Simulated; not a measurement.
# BNHS (quartet): B3LYP, r2SCANh over a scan of the distance B1–S2, cc-pVDZ

Aim: run BNHS (quartet) with these functionals over a scan of the distance B1–S2, and hold them against the top wave-function level at the same points.

Program: an electronic-structure code, Gaussian basis. Level of theory: cc-pVDZ, all electrons in the functionals. These are calculated values, not measurements.

Plan: B3LYP, r2SCANh, at 1.364 Å; 1.579 Å; 1.717 Å; 1.853 Å; 2.126 Å; 2.325 Å; 2.719 Å; 3.186 Å; 3.760 Å; 4.622 Å; 5.751 Å.

42 further runs of the same task are left out: 5 for a known fault of the program, 1 for a mislabelled method, 29 that didn't finish, 7 set aside as unsound or not needed.

**1. The system**

The geometry derives from a PBE0/def2-TZVP stationary point (not a proven minimum). One bond is set to the value named and the two fragments are kept rigid.

4 atoms, charge 0, spin multiplicity 4.

Atoms are counted from 1 here; the program's logs count them from 0.

Bond lengths: B1–S2 1.717 Å, S2–N3 1.651 Å, N3–H4 1.029 Å. Angles: B1–S2–N3 108.3°, S2–N3–H4 104.0°.

No dispersion term is added. B3LYP takes the VWN-RPA correlation.

The geometry shown and the zero of energy belong to the point 1.717 Å. The yardstick, UCCSDT(Q), and other wave-function levels (R restricted, U unrestricted, valence and pair active spaces) come from earlier runs.

**2. B3LYP, 1.364 Å**

in.yaml

```yaml
crystal:
  periodic: [false, false, false]
  atoms:
    - {symbol: B, position_ang: [0.000000, -0.462788, 1.241750]}
    - {symbol: S, position_ang: [0.000000, 0.381585, 0.170522]}
    - {symbol: N, position_ang: [0.000000, -0.528396, -1.207364]}
    - {symbol: H, position_ang: [0.000000, 0.167415, -1.965555]}
basis:
  gaussian: {orbitals: cc-pVDZ}
magnetization: {spin_polarized: true, initial_magnetization: 3}
hamiltonian: {xc: {name: B3LYP}}
```

Started as:

```bash
$ dft run in.yaml --threads 1 --pin off --events-out ev --progress --plain --max-ram 2393MiB
```

Standard output:

```text
Functional definition: B3LYP
  name "B3LYP"
  cite "Stephens, Devlin, Chabalowski & Frisch, J. Phys. Chem. 98, 11623 (1994) doi:10.1021/j100096a001"
  cite "Becke, Phys. Rev. A 38, 3098 (1988) doi:10.1103/PhysRevA.38.3098"
  cite "Lee, Yang & Parr, Phys. Rev. B 37, 785 (1988) doi:10.1103/PhysRevB.37.785"
  cite "Vosko, Wilk & Nusair, Can. J. Phys. 58, 1200 (1980) doi:10.1139/p80-159"
  parameter a0 = 0.2
  parameter ax = 0.72
  parameter ac = 0.81
  exchange = (1 - a0 - ax)*slater_x + ax*b88_x + a0*exact_x
  correlation = (1 - ac)*vwn_rpa_c + ac*lyp_c
505 factors; integrals over basis functions are off by at most 1.2e-3 eV
mean field evaluation 1: about -13005.5619 eV, gradient 2.5e1 eV
mean field evaluation 2: about -13003.0576 eV, gradient 3.5e1 eV
mean field evaluation 4: about -13008.9161 eV, gradient 2.6e0 eV
mean field evaluation 8: about -13009.1446 eV, gradient 1.9e-1 eV
mean field evaluation 16: about -13009.1448 eV, gradient 3.6e-5 eV
mean field -13009.14480603 eV, -478.0772537064 hartree, gradient 3.6e-5 eV, S^2 3.767017; 0 other end points of the search recorded, 0 dependent functions left out
reference -13009.14499580 eV, -478.0772606804 hartree; 16, 13 occupied and 35, 38 virtual orbitals, 505 factors
Total energy: -13009.14499580 eV, -478.0772606804 hartree
```

Wall time 3.8 s (1 thread of AMD EPYC, shared host).

From the report: ⟨S²⟩ of the determinant 3.767 (pure quartet: 3.75).

**3. B3LYP, 1.579 Å**

in.yaml

```yaml
crystal:
  periodic: [false, false, false]
  atoms:
    - {symbol: B, position_ang: [0.000000, -0.571027, 1.379069]}
    - {symbol: S, position_ang: [0.000000, 0.406441, 0.138989]}
    - {symbol: N, position_ang: [0.000000, -0.503540, -1.238897]}
    - {symbol: H, position_ang: [0.000000, 0.192271, -1.997088]}
basis:
  gaussian: {orbitals: cc-pVDZ}
magnetization: {spin_polarized: true, initial_magnetization: 3}
hamiltonian: {xc: {name: B3LYP}}
```

Launched as before.

Standard output (excerpt; [...] marks lines left out):

```text
Functional definition: B3LYP
  name "B3LYP"
  cite "Stephens, Devlin, Chabalowski & Frisch, J. Phys. Chem. 98, 11623 (1994) doi:10.1021/j100096a001"
  cite "Becke, Phys. Rev. A 38, 3098 (1988) doi:10.1103/PhysRevA.38.3098"
  cite "Lee, Yang & Parr, Phys. Rev. B 37, 785 (1988) doi:10.1103/PhysRevB.37.785"
  cite "Vosko, Wilk & Nusair, Can. J. Phys. 58, 1200 (1980) doi:10.1139/p80-159"
[...]
505 factors; integrals over basis functions are off by at most 1.2e-3 eV
[...]
mean field -13012.25032491 eV, -478.1913794205 hartree, gradient 5.8e-5 eV, S^2 3.767464; 0 other end points of the search recorded, 0 dependent functions left out
reference -13012.25051719 eV, -478.1913864864 hartree; 16, 13 occupied and 35, 38 virtual orbitals, 505 factors
Total energy: -13012.25051719 eV, -478.1913864864 hartree
```

Wall time 4.3 s (1 thread of AMD EPYC, shared host).

From the report: ⟨S²⟩ of the determinant 3.767 (pure quartet: 3.75).

**4. B3LYP, 1.717 Å**

in.yaml

```yaml
crystal:
  periodic: [false, false, false]
  atoms:
    - {symbol: B, position_ang: [0.000000, -0.640544, 1.467262]}
    - {symbol: S, position_ang: [0.000000, 0.422404, 0.118737]}
    - {symbol: N, position_ang: [0.000000, -0.487577, -1.259149]}
    - {symbol: H, position_ang: [0.000000, 0.208234, -2.017340]}
basis:
  gaussian: {orbitals: cc-pVDZ}
magnetization: {spin_polarized: true, initial_magnetization: 3}
hamiltonian: {xc: {name: B3LYP}}
```

Same command.

Standard output (excerpt; [...] marks lines left out):

```text
Functional definition: B3LYP
  name "B3LYP"
  cite "Stephens, Devlin, Chabalowski & Frisch, J. Phys. Chem. 98, 11623 (1994) doi:10.1021/j100096a001"
  cite "Becke, Phys. Rev. A 38, 3098 (1988) doi:10.1103/PhysRevA.38.3098"
  cite "Lee, Yang & Parr, Phys. Rev. B 37, 785 (1988) doi:10.1103/PhysRevB.37.785"
  cite "Vosko, Wilk & Nusair, Can. J. Phys. 58, 1200 (1980) doi:10.1139/p80-159"
[...]
506 factors; integrals over basis functions are off by at most 1.2e-3 eV
[...]
mean field -13012.68699324 eV, -478.2074266857 hartree, gradient 4.3e-5 eV, S^2 3.766016; 0 other end points of the search recorded, 0 dependent functions left out
reference -13012.68718791 eV, -478.2074338394 hartree; 16, 13 occupied and 35, 38 virtual orbitals, 506 factors
Total energy: -13012.68718791 eV, -478.2074338394 hartree
```

Wall time 4.1 s (1 thread of AMD EPYC, shared host).

From the report: ⟨S²⟩ of the determinant 3.766 (pure quartet: 3.75).

**5. B3LYP, 1.853 Å**

in.yaml

```yaml
crystal:
  periodic: [false, false, false]
  atoms:
    - {symbol: B, position_ang: [0.000000, -0.708969, 1.554071]}
    - {symbol: S, position_ang: [0.000000, 0.438116, 0.098803]}
    - {symbol: N, position_ang: [0.000000, -0.471865, -1.279083]}
    - {symbol: H, position_ang: [0.000000, 0.223946, -2.037274]}
basis:
  gaussian: {orbitals: cc-pVDZ}
magnetization: {spin_polarized: true, initial_magnetization: 3}
hamiltonian: {xc: {name: B3LYP}}
```

The command is unchanged.

Standard output (excerpt; [...] marks lines left out):

```text
Functional definition: B3LYP
  name "B3LYP"
  cite "Stephens, Devlin, Chabalowski & Frisch, J. Phys. Chem. 98, 11623 (1994) doi:10.1021/j100096a001"
  cite "Becke, Phys. Rev. A 38, 3098 (1988) doi:10.1103/PhysRevA.38.3098"
  cite "Lee, Yang & Parr, Phys. Rev. B 37, 785 (1988) doi:10.1103/PhysRevB.37.785"
  cite "Vosko, Wilk & Nusair, Can. J. Phys. 58, 1200 (1980) doi:10.1139/p80-159"
[...]
507 factors; integrals over basis functions are off by at most 1.2e-3 eV
[...]
mean field -13012.60385726 eV, -478.2043714946 hartree, gradient 2.1e-5 eV, S^2 3.763597; 1 other end points of the search recorded, 0 dependent functions left out
reference -13012.60405421 eV, -478.2043787325 hartree; 16, 13 occupied and 35, 38 virtual orbitals, 507 factors
Total energy: -13012.60405421 eV, -478.2043787325 hartree
```

Run time: 4.8 s. Hardware: 1 thread of AMD EPYC, shared host.

From the report: ⟨S²⟩ of the determinant 3.764 (pure quartet: 3.75).

From 1.717 Å: +8.0 kJ/mol.

**6. B3LYP, 2.126 Å**

in.yaml

```yaml
crystal:
  periodic: [false, false, false]
  atoms:
    - {symbol: B, position_ang: [0.000000, -0.846407, 1.728434]}
    - {symbol: S, position_ang: [0.000000, 0.469677, 0.058764]}
    - {symbol: N, position_ang: [0.000000, -0.440304, -1.319122]}
    - {symbol: H, position_ang: [0.000000, 0.255507, -2.077313]}
basis:
  gaussian: {orbitals: cc-pVDZ}
magnetization: {spin_polarized: true, initial_magnetization: 3}
hamiltonian: {xc: {name: B3LYP}}
```

Same command.

Standard output (excerpt; [...] marks lines left out):

```text
Functional definition: B3LYP
  name "B3LYP"
  cite "Stephens, Devlin, Chabalowski & Frisch, J. Phys. Chem. 98, 11623 (1994) doi:10.1021/j100096a001"
  cite "Becke, Phys. Rev. A 38, 3098 (1988) doi:10.1103/PhysRevA.38.3098"
  cite "Lee, Yang & Parr, Phys. Rev. B 37, 785 (1988) doi:10.1103/PhysRevB.37.785"
  cite "Vosko, Wilk & Nusair, Can. J. Phys. 58, 1200 (1980) doi:10.1139/p80-159"
[...]
506 factors; integrals over basis functions are off by at most 1.2e-3 eV
[...]
mean field -13011.95298742 eV, -478.1804524693 hartree, gradient 6.9e-6 eV, S^2 3.761250; 1 other end points of the search recorded, 0 dependent functions left out
reference -13011.95318797 eV, -478.1804598394 hartree; 16, 13 occupied and 35, 38 virtual orbitals, 506 factors
Total energy: -13011.95318797 eV, -478.1804598394 hartree
```

Run time: 4.6 s. Hardware: 1 thread of AMD EPYC, shared host.

From the report: ⟨S²⟩ of the determinant 3.761 (pure quartet: 3.75).

From 1.717 Å: +70.8 kJ/mol.

**7. B3LYP, 2.325 Å**

in.yaml

```yaml
crystal:
  periodic: [false, false, false]
  atoms:
    - {symbol: B, position_ang: [0.000000, -0.946591, 1.855534]}
    - {symbol: S, position_ang: [0.000000, 0.492682, 0.029577]}
    - {symbol: N, position_ang: [0.000000, -0.417299, -1.348309]}
    - {symbol: H, position_ang: [0.000000, 0.278512, -2.106500]}
basis:
  gaussian: {orbitals: cc-pVDZ}
magnetization: {spin_polarized: true, initial_magnetization: 3}
hamiltonian: {xc: {name: B3LYP}}
```

The command is unchanged.

Standard output (excerpt; [...] marks lines left out):

```text
Functional definition: B3LYP
  name "B3LYP"
  cite "Stephens, Devlin, Chabalowski & Frisch, J. Phys. Chem. 98, 11623 (1994) doi:10.1021/j100096a001"
  cite "Becke, Phys. Rev. A 38, 3098 (1988) doi:10.1103/PhysRevA.38.3098"
  cite "Lee, Yang & Parr, Phys. Rev. B 37, 785 (1988) doi:10.1103/PhysRevB.37.785"
  cite "Vosko, Wilk & Nusair, Can. J. Phys. 58, 1200 (1980) doi:10.1139/p80-159"
[...]
506 factors; integrals over basis functions are off by at most 1.2e-3 eV
[...]
mean field -13011.53435910 eV, -478.1650681623 hartree, gradient 1.9e-5 eV, S^2 3.764487; 1 other end points of the search recorded, 0 dependent functions left out
reference -13011.53456787 eV, -478.1650758343 hartree; 16, 13 occupied and 35, 38 virtual orbitals, 506 factors
Total energy: -13011.53456787 eV, -478.1650758343 hartree
```

Run time: 7.5 s. Hardware: 1 thread of AMD EPYC, shared host.

From the report: ⟨S²⟩ of the determinant 3.764 (pure quartet: 3.75).

From 1.717 Å: +111.2 kJ/mol.

**8. B3LYP, 2.719 Å**

in.yaml

```yaml
crystal:
  periodic: [false, false, false]
  atoms:
    - {symbol: B, position_ang: [0.000000, -1.144946, 2.107179]}
    - {symbol: S, position_ang: [0.000000, 0.538231, -0.028208]}
    - {symbol: N, position_ang: [0.000000, -0.371750, -1.406094]}
    - {symbol: H, position_ang: [0.000000, 0.324061, -2.164285]}
basis:
  gaussian: {orbitals: cc-pVDZ}
magnetization: {spin_polarized: true, initial_magnetization: 3}
hamiltonian: {xc: {name: B3LYP}}
```

Launched as before.

Standard output (excerpt; [...] marks lines left out):

```text
Functional definition: B3LYP
  name "B3LYP"
  cite "Stephens, Devlin, Chabalowski & Frisch, J. Phys. Chem. 98, 11623 (1994) doi:10.1021/j100096a001"
  cite "Becke, Phys. Rev. A 38, 3098 (1988) doi:10.1103/PhysRevA.38.3098"
  cite "Lee, Yang & Parr, Phys. Rev. B 37, 785 (1988) doi:10.1103/PhysRevB.37.785"
  cite "Vosko, Wilk & Nusair, Can. J. Phys. 58, 1200 (1980) doi:10.1139/p80-159"
[...]
506 factors; integrals over basis functions are off by at most 1.2e-3 eV
[...]
mean field -13011.13165875 eV, -478.1502691973 hartree, gradient 8.2e-6 eV, S^2 3.762687; 3 other end points of the search recorded, 0 dependent functions left out
reference -13011.13187295 eV, -478.1502770690 hartree; 16, 13 occupied and 35, 38 virtual orbitals, 506 factors
Total energy: -13011.13187295 eV, -478.1502770690 hartree
```

Run time: 13 s. Hardware: 1 thread of AMD EPYC, shared host.

From the report: ⟨S²⟩ of the determinant 3.763 (pure quartet: 3.75).

From 1.717 Å: +150.1 kJ/mol.

**9. B3LYP, 3.186 Å**

in.yaml

```yaml
crystal:
  periodic: [false, false, false]
  atoms:
    - {symbol: B, position_ang: [0.000000, -1.380051, 2.405448]}
    - {symbol: S, position_ang: [0.000000, 0.592218, -0.096701]}
    - {symbol: N, position_ang: [0.000000, -0.317763, -1.474587]}
    - {symbol: H, position_ang: [0.000000, 0.378048, -2.232778]}
basis:
  gaussian: {orbitals: cc-pVDZ}
magnetization: {spin_polarized: true, initial_magnetization: 3}
hamiltonian: {xc: {name: B3LYP}}
```

Launched as before.

Standard output (excerpt; [...] marks lines left out):

```text
Functional definition: B3LYP
  name "B3LYP"
  cite "Stephens, Devlin, Chabalowski & Frisch, J. Phys. Chem. 98, 11623 (1994) doi:10.1021/j100096a001"
  cite "Becke, Phys. Rev. A 38, 3098 (1988) doi:10.1103/PhysRevA.38.3098"
  cite "Lee, Yang & Parr, Phys. Rev. B 37, 785 (1988) doi:10.1103/PhysRevB.37.785"
  cite "Vosko, Wilk & Nusair, Can. J. Phys. 58, 1200 (1980) doi:10.1139/p80-159"
[...]
506 factors; integrals over basis functions are off by at most 1.2e-3 eV
[...]
mean field -13010.99119347 eV, -478.1451071934 hartree, gradient 8.1e-6 eV, S^2 3.759620; 3 other end points of the search recorded, 0 dependent functions left out
reference -13010.99141215 eV, -478.1451152298 hartree; 16, 13 occupied and 35, 38 virtual orbitals, 506 factors
Total energy: -13010.99141215 eV, -478.1451152298 hartree
```

It took 16 s on 1 thread of AMD EPYC, shared host.

From the report: ⟨S²⟩ of the determinant 3.760 (pure quartet: 3.75).

From 1.717 Å: +163.6 kJ/mol.

**10. B3LYP, 3.760 Å**

in.yaml

```yaml
crystal:
  periodic: [false, false, false]
  atoms:
    - {symbol: B, position_ang: [0.000000, -1.669024, 2.772058]}
    - {symbol: S, position_ang: [0.000000, 0.658576, -0.180886]}
    - {symbol: N, position_ang: [0.000000, -0.251405, -1.558772]}
    - {symbol: H, position_ang: [0.000000, 0.444406, -2.316963]}
basis:
  gaussian: {orbitals: cc-pVDZ}
magnetization: {spin_polarized: true, initial_magnetization: 3}
hamiltonian: {xc: {name: B3LYP}}
```

Same command.

Standard output (excerpt; [...] marks lines left out):

```text
Functional definition: B3LYP
  name "B3LYP"
  cite "Stephens, Devlin, Chabalowski & Frisch, J. Phys. Chem. 98, 11623 (1994) doi:10.1021/j100096a001"
  cite "Becke, Phys. Rev. A 38, 3098 (1988) doi:10.1103/PhysRevA.38.3098"
  cite "Lee, Yang & Parr, Phys. Rev. B 37, 785 (1988) doi:10.1103/PhysRevB.37.785"
  cite "Vosko, Wilk & Nusair, Can. J. Phys. 58, 1200 (1980) doi:10.1139/p80-159"
[...]
507 factors; integrals over basis functions are off by at most 1.2e-3 eV
[...]
mean field -13010.93868552 eV, -478.1431775618 hartree, gradient 4.2e-6 eV, S^2 3.759141; 3 other end points of the search recorded, 0 dependent functions left out
reference -13010.93891648 eV, -478.1431860495 hartree; 16, 13 occupied and 35, 38 virtual orbitals, 507 factors
Total energy: -13010.93891648 eV, -478.1431860495 hartree
```

Wall time 21 s (1 thread of AMD EPYC, shared host).

From the report: ⟨S²⟩ of the determinant 3.759 (pure quartet: 3.75).

From 1.717 Å: +168.7 kJ/mol.

**11. B3LYP, 4.622 Å**

in.yaml

```yaml
crystal:
  periodic: [false, false, false]
  atoms:
    - {symbol: B, position_ang: [0.000000, -2.102986, 3.322612]}
    - {symbol: S, position_ang: [0.000000, 0.758228, -0.307311]}
    - {symbol: N, position_ang: [0.000000, -0.151753, -1.685197]}
    - {symbol: H, position_ang: [0.000000, 0.544058, -2.443388]}
basis:
  gaussian: {orbitals: cc-pVDZ}
magnetization: {spin_polarized: true, initial_magnetization: 3}
hamiltonian: {xc: {name: B3LYP}}
```

Same command.

Standard output (excerpt; [...] marks lines left out):

```text
Functional definition: B3LYP
  name "B3LYP"
  cite "Stephens, Devlin, Chabalowski & Frisch, J. Phys. Chem. 98, 11623 (1994) doi:10.1021/j100096a001"
  cite "Becke, Phys. Rev. A 38, 3098 (1988) doi:10.1103/PhysRevA.38.3098"
  cite "Lee, Yang & Parr, Phys. Rev. B 37, 785 (1988) doi:10.1103/PhysRevB.37.785"
  cite "Vosko, Wilk & Nusair, Can. J. Phys. 58, 1200 (1980) doi:10.1139/p80-159"
[...]
506 factors; integrals over basis functions are off by at most 1.2e-3 eV
[...]
mean field -13010.91964657 eV, -478.1424778933 hartree, gradient 4.7e-6 eV, S^2 3.759014; 3 other end points of the search recorded, 0 dependent functions left out
reference -13010.91988937 eV, -478.1424868160 hartree; 16, 13 occupied and 35, 38 virtual orbitals, 506 factors
Total energy: -13010.91988937 eV, -478.1424868160 hartree
```

It took 24 s on 1 thread of AMD EPYC, shared host.

From the report: ⟨S²⟩ of the determinant 3.759 (pure quartet: 3.75).

From 1.717 Å: +170.5 kJ/mol.

**12. B3LYP, 5.751 Å**

in.yaml

```yaml
crystal:
  periodic: [false, false, false]
  atoms:
    - {symbol: B, position_ang: [0.000000, -2.671367, 4.043696]}
    - {symbol: S, position_ang: [0.000000, 0.888746, -0.472895]}
    - {symbol: N, position_ang: [0.000000, -0.021235, -1.850781]}
    - {symbol: H, position_ang: [0.000000, 0.674576, -2.608972]}
basis:
  gaussian: {orbitals: cc-pVDZ}
magnetization: {spin_polarized: true, initial_magnetization: 3}
hamiltonian: {xc: {name: B3LYP}}
```

The command is unchanged.

Standard output (excerpt; [...] marks lines left out):

```text
Functional definition: B3LYP
  name "B3LYP"
  cite "Stephens, Devlin, Chabalowski & Frisch, J. Phys. Chem. 98, 11623 (1994) doi:10.1021/j100096a001"
  cite "Becke, Phys. Rev. A 38, 3098 (1988) doi:10.1103/PhysRevA.38.3098"
  cite "Lee, Yang & Parr, Phys. Rev. B 37, 785 (1988) doi:10.1103/PhysRevB.37.785"
  cite "Vosko, Wilk & Nusair, Can. J. Phys. 58, 1200 (1980) doi:10.1139/p80-159"
[...]
506 factors; integrals over basis functions are off by at most 1.2e-3 eV
[...]
mean field -13010.91595612 eV, -478.1423422717 hartree, gradient 1.1e-6 eV, S^2 3.758974; 4 other end points of the search recorded, 0 dependent functions left out
reference -13010.91622068 eV, -478.1423519943 hartree; 16, 13 occupied and 35, 38 virtual orbitals, 506 factors
Total energy: -13010.91622068 eV, -478.1423519943 hartree
```

It took 38 s on 1 thread of AMD EPYC, shared host.

From the report: ⟨S²⟩ of the determinant 3.759 (pure quartet: 3.75).

From 1.717 Å: +170.9 kJ/mol.

**13. r2SCANh, 1.364 Å**

in.yaml

```yaml
crystal:
  periodic: [false, false, false]
  atoms:
    - {symbol: B, position_ang: [0.000000, -0.462788, 1.241750]}
    - {symbol: S, position_ang: [0.000000, 0.381585, 0.170522]}
    - {symbol: N, position_ang: [0.000000, -0.528396, -1.207364]}
    - {symbol: H, position_ang: [0.000000, 0.167415, -1.965555]}
basis:
  gaussian: {orbitals: cc-pVDZ}
magnetization: {spin_polarized: true, initial_magnetization: 3}
hamiltonian: {xc: {name: r2SCANh}}
```

The command is unchanged.

Standard output (excerpt; [...] marks lines left out):

```text
Functional definition: r2SCANh
  name "r2SCANh"
  cite "Bursch, Neugebauer, Ehlert & Grimme, J. Chem. Phys. 156, 134105 (2022) doi:10.1063/5.0086040"
  cite "Furness, Kaplan, Ning, Perdew & Sun, J. Phys. Chem. Lett. 11, 8208 (2020) doi:10.1021/acs.jpclett.0c02405"
  cite "Furness, Kaplan, Ning, Perdew & Sun, J. Phys. Chem. Lett. 11, 9248 (2020) doi:10.1021/acs.jpclett.0c03077"
  parent r2scan
[...]
505 factors; integrals over basis functions are off by at most 1.2e-3 eV
[...]
mean field -13006.91151750 eV, -477.9951818667 hartree, gradient 7.0e-5 eV, S^2 3.777621; 0 other end points of the search recorded, 0 dependent functions left out
reference -13006.91152562 eV, -477.9951821652 hartree; 16, 13 occupied and 35, 38 virtual orbitals, 505 factors
Total energy: -13006.91152562 eV, -477.9951821652 hartree
```

Run time: 6.5 s. Hardware: 1 thread of AMD EPYC, shared host.

From the report: ⟨S²⟩ of the determinant 3.778 (pure quartet: 3.75).

**14. r2SCANh, 1.579 Å**

in.yaml

```yaml
crystal:
  periodic: [false, false, false]
  atoms:
    - {symbol: B, position_ang: [0.000000, -0.571027, 1.379069]}
    - {symbol: S, position_ang: [0.000000, 0.406441, 0.138989]}
    - {symbol: N, position_ang: [0.000000, -0.503540, -1.238897]}
    - {symbol: H, position_ang: [0.000000, 0.192271, -1.997088]}
basis:
  gaussian: {orbitals: cc-pVDZ}
magnetization: {spin_polarized: true, initial_magnetization: 3}
hamiltonian: {xc: {name: r2SCANh}}
```

Launched as before.

Standard output (excerpt; [...] marks lines left out):

```text
Functional definition: r2SCANh
  name "r2SCANh"
  cite "Bursch, Neugebauer, Ehlert & Grimme, J. Chem. Phys. 156, 134105 (2022) doi:10.1063/5.0086040"
  cite "Furness, Kaplan, Ning, Perdew & Sun, J. Phys. Chem. Lett. 11, 8208 (2020) doi:10.1021/acs.jpclett.0c02405"
  cite "Furness, Kaplan, Ning, Perdew & Sun, J. Phys. Chem. Lett. 11, 9248 (2020) doi:10.1021/acs.jpclett.0c03077"
  parent r2scan
[...]
505 factors; integrals over basis functions are off by at most 1.2e-3 eV
[...]
mean field -13010.03481699 eV, -478.1099610061 hartree, gradient 6.5e-5 eV, S^2 3.778801; 0 other end points of the search recorded, 0 dependent functions left out
reference -13010.03482516 eV, -478.1099613062 hartree; 16, 13 occupied and 35, 38 virtual orbitals, 505 factors
Total energy: -13010.03482516 eV, -478.1099613062 hartree
```

Wall time 8.5 s (1 thread of AMD EPYC, shared host).

From the report: ⟨S²⟩ of the determinant 3.779 (pure quartet: 3.75).

**15. r2SCANh, 1.717 Å**

in.yaml

```yaml
crystal:
  periodic: [false, false, false]
  atoms:
    - {symbol: B, position_ang: [0.000000, -0.640544, 1.467262]}
    - {symbol: S, position_ang: [0.000000, 0.422404, 0.118737]}
    - {symbol: N, position_ang: [0.000000, -0.487577, -1.259149]}
    - {symbol: H, position_ang: [0.000000, 0.208234, -2.017340]}
basis:
  gaussian: {orbitals: cc-pVDZ}
magnetization: {spin_polarized: true, initial_magnetization: 3}
hamiltonian: {xc: {name: r2SCANh}}
```

The command is unchanged.

Standard output (excerpt; [...] marks lines left out):

```text
Functional definition: r2SCANh
  name "r2SCANh"
  cite "Bursch, Neugebauer, Ehlert & Grimme, J. Chem. Phys. 156, 134105 (2022) doi:10.1063/5.0086040"
  cite "Furness, Kaplan, Ning, Perdew & Sun, J. Phys. Chem. Lett. 11, 8208 (2020) doi:10.1021/acs.jpclett.0c02405"
  cite "Furness, Kaplan, Ning, Perdew & Sun, J. Phys. Chem. Lett. 11, 9248 (2020) doi:10.1021/acs.jpclett.0c03077"
  parent r2scan
[...]
506 factors; integrals over basis functions are off by at most 1.2e-3 eV
[...]
mean field -13010.44839490 eV, -478.1251597139 hartree, gradient 8.0e-5 eV, S^2 3.776925; 0 other end points of the search recorded, 0 dependent functions left out
reference -13010.44840305 eV, -478.1251600133 hartree; 16, 13 occupied and 35, 38 virtual orbitals, 506 factors
Total energy: -13010.44840305 eV, -478.1251600133 hartree
```

It took 7.5 s on 1 thread of AMD EPYC, shared host.

From the report: ⟨S²⟩ of the determinant 3.777 (pure quartet: 3.75).

(Part 1 of 2 ends here.)
